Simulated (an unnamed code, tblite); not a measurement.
Band gap of anatase TiO2 (metastable phase): levels of theory against measurement

Reference value: 3.42 eV (measured, low temperature, zero-point motion not removed, gap of extended states, from the Urbach tail; as tabulated in Kang and Hybertsen (2010), arXiv:1006.4085).

Problem. What do GFN1-xTB, LDA, PBE, PBEsol, revPBE, PBEsol-D3(BJ), r²SCAN, r²SCAN-D4, r²SCAN+rVV10, B3LYP (VWN-RPA form), PBE0, Hartree–Fock give, and how far is each from the reference?

Solution. 
| level (code) | value (eV) | cell (Å³/atom) | difference (eV) |
|---|---|---|---|
| GFN1-xTB (tblite) | 1.55 | 10.23 | -1.87 |
| LDA (unnamed code) | 2.01 (indirect) | 11.35 | -1.41 |
| PBE (unnamed code) | 2.12 (indirect) | 11.35 | -1.30 |
| PBEsol (unnamed code) | 2.07 (indirect) | 11.35 | -1.35 |
| revPBE (unnamed code) | 2.14 (indirect) | 11.87 | -1.28 |
| PBEsol-D3(BJ) (unnamed code) | 2.08 (indirect) | 11.14 | -1.34 |
| r²SCAN (unnamed code) | 2.50 (indirect) | 11.35 | -0.92 |
| r²SCAN-D4 (unnamed code) | 2.53 (indirect) | 11.32 | -0.89 |
| r²SCAN+rVV10 (unnamed code) | 2.51 (indirect) | 11.32 | -0.91 |
| B3LYP (VWN-RPA form) (unnamed code) | 3.87 (indirect) | 11.35 | +0.45 |
| PBE0 (unnamed code) | 4.35 (indirect) | 11.35 | +0.93 |
| Hartree–Fock (unnamed code) | 12.74 (indirect) | 11.35 | +9.32 |

Leaving aside GFN1-xTB (doubt noted below): Once the reference is moved by up to 0.24 eV (a margin picked here for doubts on the reference and the settings, and for temperature and zero-point motion) and values within 0.03 eV count as equal, the nearest can be B3LYP (VWN-RPA form) (+0.45 eV), r²SCAN-D4 (-0.89 eV), r²SCAN+rVV10 (-0.91 eV) or r²SCAN (-0.92 eV). Farthest off among them: Hartree–Fock (+9.32 eV).

Semilocal Kohn–Sham gaps run low as a rule, and all computed gaps are for a static lattice, while measured ones hold electron–phonon shifts unless said otherwise.  GFN1-xTB: the gap is read on the k mesh or supercell of the run alone and can be too large. GFN1-xTB: the method was fitted mainly to molecules. Values are at the measured cell; GFN1-xTB at the level's own relaxed cell; revPBE at the level's own relaxed cell; PBEsol-D3(BJ) at the level's own equilibrium cell; r²SCAN-D4 at the level's own relaxed cell; r²SCAN+rVV10 at the level's own equilibrium cell. Cutoffs and k meshes differ between the levels. The unnamed code's density-functional and Hartree–Fock values are scalar-relativistic unless marked +SOC, with PAW data made under PBE.

Differences are worked out from the printed values.

The unnamed code is a quantum-chemistry and plane-wave program.
